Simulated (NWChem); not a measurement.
# CH3N (methanimine) at M06-2X/def2-SVP

Aim: the vertical ionisation energy of CH3N (methanimine) at M06-2X/def2-SVP, from 2 runs. 

Program for the calculation: NWChem 7.3.0.

**Experimental background.**

NIST CCCBDB quotes, for the gas: dipole moment 2 D.

How close the calculation comes is told below.

### Step 1. Starting point

The species is CH3N (5 atoms), meant as a singlet with charge 0. As SMILES, `C=N`. The shape is that of a PBE0-D4/def2-TZVP optimisation.

Bond lengths: C1–N2 1.261 Å, C1–H3 1.096 Å, C1–H4 1.092 Å, N2–H5 1.021 Å. Angles: C1–N2–H5 111.0°, N2–C1–H3 124.9°, N2–C1–H4 118.8°, H3–C1–H4 116.3°.

### Step 2. A single-point energy at M06-2X/def2-SVP

Input file geom.nw:

```
start geom
title "CH3N"
memory total 2200 mb
charge 0
geometry noautosym nocenter noautoz
  C     -0.037200    -0.386500     0.038000
  N      0.623200     0.654300    -0.225900
  H     -1.090200    -0.400600     0.342700
  H      0.457500    -1.356900    -0.036200
  H      0.046700     1.489800    -0.118600
end
basis spherical bse
  * library def2-SVP
end
dft
  xc m06-2x
  mult 1
  grid medium
  convergence energy 1e-08
  maxiter 100
  mulliken
  noprint "final vectors analysis"
end
task dft energy
```

Started as:

```bash
$ nwchem geom.nw > geom.out
```

Output:

```text
[...]
          Wavefunction type:  closed shell.
          No. of atoms     :     5
          No. of electrons :    16
[...]
          Charge           :     0
          Spin multiplicity:     1
[...]
          AO basis - number of functions:    43
[...]
              XC Information
              --------------
                       M06-2X Method XC Functional
                     Hartree-Fock (Exact) Exchange  0.540
                        M06-2X Exchange Functional  1.000
                      M06-2X Correlation Potential  1.000
[...]
 d= 0,ls=0.0,diis     1    -94.4668292900 -1.28D+02  1.55D-02  2.66D-01     0.2
[...]
 d= 0,ls=0.0,diis     8    -94.5053369441  1.88D-09  4.56D-06  1.21D-07     1.3
         Total DFT energy =      -94.505336944138
      One electron energy =     -192.144679548489
           Coulomb energy =       77.933637415050
    Exchange-Corr. energy =      -13.346214390088
 Nuclear repulsion energy =       33.051919579389
[...]
      Total Density - Mulliken Population Analysis
     ---------------------------------------------
    Atom       Charge   Shell Charges
 -----------   ------   -------------------------------------------------------
    1 C    6     6.04   1.99  0.90  0.26  2.02  0.82  0.05
    2 N    7     7.19   1.99  1.03  0.56  2.32  1.27  0.03
    3 H    1     0.95   0.75  0.18  0.02
    4 H    1     0.94   0.75  0.16  0.02
    5 H    1     0.88   0.73  0.11  0.04
[...]
```

It took 1.8 s on 1 thread of Intel Xeon 6975P-C (Granite Rapids), shared host; peak memory 0.11 GiB.

### Step 3. The doublet cation, same level

Input file ch3n.nw:

```
start ch3n
title "CH3N"
memory 2200 mb
charge 1
geometry units angstrom noautosym nocenter noautoz
  C       -0.037200      -0.386500       0.038000
  N        0.623200       0.654300      -0.225900
  H       -1.090200      -0.400600       0.342700
  H        0.457500      -1.356900      -0.036200
  H        0.046700       1.489800      -0.118600
end
basis spherical bse
  * library def2-SVP
end
dft
  xc m06-2x
  mult 2
  grid medium
  convergence energy 1e-08
  maxiter 100
  mulliken
  print low
end
task dft energy
```

Started as:

```bash
$ nwchem ch3n.nw > ch3n.out
```

Output:

```text
[...]
 d= 0,ls=0.0,diis     1    -93.9766654530 -1.27D+02  1.29D-02  2.49D-01     0.3
[...]
 d= 0,ls=0.0,diis    13    -94.1168749701 -3.37D-09  4.18D-07  1.45D-10     3.2
[...]
         Total DFT energy =      -94.116874970077
      One electron energy =     -186.540064967085
           Coulomb energy =       72.364761402709
    Exchange-Corr. energy =      -12.993490985090
 Nuclear repulsion energy =       33.051919579389
[...]
      Total Density - Mulliken Population Analysis
     ---------------------------------------------
    Atom       Charge   Shell Charges
 -----------   ------   -------------------------------------------------------
    1 C    6     5.89   1.99  0.95  0.25  1.99  0.67  0.04
    2 N    7     6.85   1.99  1.05  0.42  2.30  1.07  0.02
    3 H    1     0.76   0.68  0.06  0.02
    4 H    1     0.78   0.69  0.06  0.02
    5 H    1     0.73   0.64  0.04  0.05
[...]
      <S2> =      0.7659 (Exact =     0.7500)
[...]
```

It took 3.9 s on 1 thread of Intel Xeon 6975P-C (Granite Rapids), shared host; peak memory 0.11 GiB.

### Step 4. Results

Level: M06-2X/def2-SVP.

| quantity | value |
| --- | --- |
| singlet CH3N: total energy | -94.50534 Eh |
| singlet CH3N: dipole moment | 1.96 D |
| doublet cation: total energy | -94.11687 Eh |
| doublet cation: ⟨S²⟩ | 0.766 |
| vertical ionisation energy (to the doublet cation) | 10.571 eV |

In words: The vertical ionisation energy comes to 10.57 eV (1020 kJ/mol). At M06-2X/def2-SVP: The measured dipole moment is 2.00 D (NIST CCCBDB); the computed value is 0.04 D (2.2 %) too low.
